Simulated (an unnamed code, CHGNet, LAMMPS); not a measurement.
Ladder of methods for the elastic constant C44 of fcc Al

Reference value: 31.6 GPa (measured, 0 K, low-temperature values given for 0 K; zero-point effects included; as tabulated in Li et al. (2021), arXiv:2102.01972).

```csv
level (code),value (GPa),cell (Å³/atom)
Finnis–Sinclair EAM Al_mm.eam.fs (LAMMPS),32.6,16.55
Lennard-Jones jacobson2022 (LAMMPS),211,16.48
CHGNet 0.3.0,6.68,16.53
LDA (unnamed code),?,15.79
BLYP (unnamed code),?,17.41
PBE (unnamed code),?,16.48
PBEsol (unnamed code),31.0,16.17
revPBE (unnamed code),27.1,16.72
RPBE (unnamed code),27.0,16.79
PBE-D3(BJ) (unnamed code),35.4,15.78
r²SCAN (unnamed code),?,15.90
r²SCAN+rVV10 (unnamed code),41.5,15.84
```

Some entries are withheld; supply them.


- LDA (unnamed code), value (GPa): 30.2
- BLYP (unnamed code), value (GPa): 8.65
- PBE (unnamed code), value (GPa): 27.7
- r²SCAN (unnamed code), value (GPa): 40.4

Differences against the reference: Finnis–Sinclair EAM Al_mm.eam.fs +3.2 %, Lennard-Jones jacobson2022 +568 %, CHGNet 0.3.0 -79 %, LDA -4.4 %, BLYP -73 %, PBE -12.3 %, PBEsol -1.9 %, revPBE -14.2 %, RPBE -14.6 %, PBE-D3(BJ) +12.0 %, r²SCAN +28 %, r²SCAN+rVV10 +31 %.

Once the reference is moved by up to 5.0 % (a margin picked here for doubts on the reference and the settings, and for temperature and zero-point motion) and values within 1.7 % count as equal, the nearest can be PBEsol (-1.9 %), Finnis–Sinclair EAM Al_mm.eam.fs (+3.2 %) or LDA (-4.4 %). Among them Lennard-Jones jacobson2022 (+568 %) misses by most. Within 20 %: Finnis–Sinclair EAM Al_mm.eam.fs, LDA, PBE, PBEsol, revPBE, RPBE, PBE-D3(BJ).

The measured value isn't corrected to a static lattice, so vibrations enter the comparison.  PBE-D3(BJ): the dispersion coefficients are held fixed in the derivatives. Each level is taken at its own relaxed cell. Cutoffs differ between the levels. The unnamed code's density-functional and Hartree–Fock values are scalar-relativistic unless marked +SOC, with PAW data made under PBE.

Empirical potentials (Finnis–Sinclair EAM Al_mm.eam.fs, Lennard-Jones jacobson2022) are fitted to chosen data: where that held the value shown, agreement is built in, and what lay outside the fit can be far off. Machine-learned potentials (CHGNet 0.3.0) are trained on DFT data: a solid inside that data is no test of them.

Differences are worked out from the printed values.
